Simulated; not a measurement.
CdS (wurtzite, P6_3mc), the unnamed program at the PBE level (PAW), all energies at zero smearing, with the estimated change up to a 700 eV cutoff added, with one set of potentials and settings (totals compare only within such a set). Cell of 4 atoms (2 Cd, 2 S): -18315.809 eV.

| element | reference phase | E (eV/atom) |
|---|---|---|
| Cd | P6_3/mmc, 2 atoms in the cell | -8254.5258 |
| S | Fddd, 32 atoms in the cell | -902.0602 |

Formation energy per atom, worked out: (-18315.809 − 2×(-8254.5258) − 2×(-902.0602))/4 = -0.659 eV/atom (-64 kJ per mol of atoms), at 0 K, without zero-point energy or fitted corrections.

Measured, for comparison: ΔH_f (eV/atom) -0.78 [room temperature; 298 K; as given in Yubo Zhang, Daniil A. Kitchaev, Julia Yang et al., npj Computational Materials (2018), doi:10.1038/s41524-018-0065-z] against -0.66. The calculation is for a static lattice.

Symmetry was held in the PBE relaxation. The references are the lowest solids computed at this level, not always the standard phases.

Potentials: the earlier of the program's two PAW sets.
